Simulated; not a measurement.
**Data sheet: CsCl (DFT)**

CsCl:
```xyz
2
Lattice="4.0686 0.0000 0.0000 0.0000 4.0686 0.0000 0.0000 0.0000 4.0686" Properties=species:S:1:pos:R:3 pbc="T T T"
Cs     0.0000     0.0000     0.0000
Cl     2.0343     2.0343     2.0343
```

Space group Pm-3m (No. 221), CsCl type; conventional cell a = 4.069 Å, b = 4.069 Å, c = 4.069 Å, α = 90.00°, β = 90.00°, γ = 90.00°.

Method: DFT-PBEsol with PAW potentials. The cell and atoms are relaxed at this level. Other levels are named where they apply.

### Cell and energy

```
Quantity                                                       Value
-----------------------------------------------------  -------------
Volume per atom                                             33.67 Å³
Density                                                   4.15 g/cm³
Formation energy from the elements (no fitted shifts)  -1.96 eV/atom
```

### Electronic structure

```
Property                                                                                                                      Result
-------------------------------------------------------------------------  ---------------------------------------------------------
Band gap                                                                                                            5.23 eV (direct)
Valence-band maximum                                                                                                            at Γ
Conduction-band minimum                                                                                                         at Γ
Electron effective mass, band 1 of 2 at the edge                            1.3 along [100], 0.77 along [110], 0.55 along [111] (mₑ)
Electron effective mass, band 2 of 2 at the edge                           0.35 along [100], 0.43 along [110], 0.55 along [111] (mₑ)
Electron effective mass with spin–orbit coupling, band 1 of 2 at the edge   1.3 along [100], 0.77 along [110], 0.56 along [111] (mₑ)
Electron effective mass with spin–orbit coupling, band 2 of 2 at the edge  0.35 along [100], 0.43 along [110], 0.54 along [111] (mₑ)
Hole effective mass, band 1 of 3 at the edge                                  3.5 along [100], 3.5 along [110], 2.9 along [111] (mₑ)
Hole effective mass, band 2 of 3 at the edge                                  3.5 along [100], 2.7 along [110], 2.9 along [111] (mₑ)
Hole effective mass, band 3 of 3 at the edge                               0.54 along [100], 0.57 along [110], 0.58 along [111] (mₑ)
Hole effective mass with spin–orbit coupling, band 1 of 2 at the edge         3.1 along [100], 3.0 along [110], 3.0 along [111] (mₑ)
Hole effective mass with spin–orbit coupling, band 2 of 2 at the edge      0.72 along [100], 0.72 along [110], 0.73 along [111] (mₑ)
HSE06 gap on the PBEsol cell                                                                                                 6.64 eV
Gap with spin–orbit coupling                                                                                                 5.15 eV
```

### Mechanics

```
Quantity                                                                       Value
--------------------------------------------  --------------------------------------
Bulk modulus (Birch–Murnaghan fit)                                          18.5 GPa
Pressure derivative B′                                                           5.3
Elastic constants (relaxed ions, GPa)               C11 = 37.5, C12 = 9.0, C44 = 8.9
Mechanical stability                          stable (all eigenvalues of C positive)
Hill bulk and shear moduli                                         18.5 and 10.8 GPa
Young's modulus                                                             27.1 GPa
Poisson's ratio                                                                 0.26
Debye temperature from the elastic constants                                   165 K
```

### Dielectric response

```
Quantity                                                                 Value
--------------------------------------------------------  --------------------
Electronic dielectric constant ε∞ (DFPT)                                  2.98
Static dielectric constant ε0 (ions relaxed, cell fixed)                  8.43
Born charges (a third of the trace)                       Cs +1.34, Cl -1.34 e
```

### Phonons

```
Item                                                                      Result
--------------------------------------------------  ----------------------------
Highest zone-centre frequency (without LO–TO term)                      93 cm^-1
Zone-centre stability                                     no imaginary mode at Γ
Dynamical stability on the path                     stable (no imaginary branch)
Zero-point energy                                                  14.9 meV/atom
Vibrational entropy at 300 K                             51.4 J/(K·mol of atoms)
```

Measured values beside these (the calculation is for a static lattice, so differences also hold thermal and zero-point effects unless the basis says static lattice):

| quantity | measured | PBEsol | basis and source |
|---|---|---|---|
| B₀ (GPa) | 18.2 | 18.5 | room temperature; as given in arXiv:1605.08080 |
| ε∞ | 2.62 | 2.98 | room temperature; 297 K; as given in H. H. Li, Journal of Physical and Chemical Reference Data (1976), doi:10.1063/1.555536 |
| ε0 | 7.20 | 8.43 | room temperature; as given in Jiawang Hong, David Vanderbilt, Physical Review B (2013), arXiv:1307.0132 |
| C11 (GPa) | 36.4 | 37.5 | temperature not stated; as given in Zhong-Li Liu, Ya-Dong Wei, Xiao-Dong Xu et al., Computational Materials Science (2023), arXiv:2002.00005 |
| C12 (GPa) | 8.8 | 9.0 | temperature not stated; as given in Zhong-Li Liu, Ya-Dong Wei, Xiao-Dong Xu et al., Computational Materials Science (2023), arXiv:2002.00005 |
| C44 (GPa) | 8.0 | 8.9 | temperature not stated; as given in Zhong-Li Liu, Ya-Dong Wei, Xiao-Dong Xu et al., Computational Materials Science (2023), arXiv:2002.00005 |
| ω_TO (cm⁻¹) | 106 | 93 | temperature not stated; as given in arXiv:cond-mat/9408044 |
| ΔH_f (eV/atom) | -2.29 | -1.96 | room temperature; 298 K; as given in McBride, Gordon, Reno, NASA TM-4513 (1993) |

The PBEsol relaxation kept the symmetry of its start. The references are the lowest solids computed at this level, not always the standard phases (solids in place of the gases). Spin–orbit coupling is left out wherever it is not named.

Potentials: the earlier of the program's two PAW sets. The files were generated under PBE; for other functionals the program regenerates the frozen cores, and for LDA and PBEsol the local potential too.
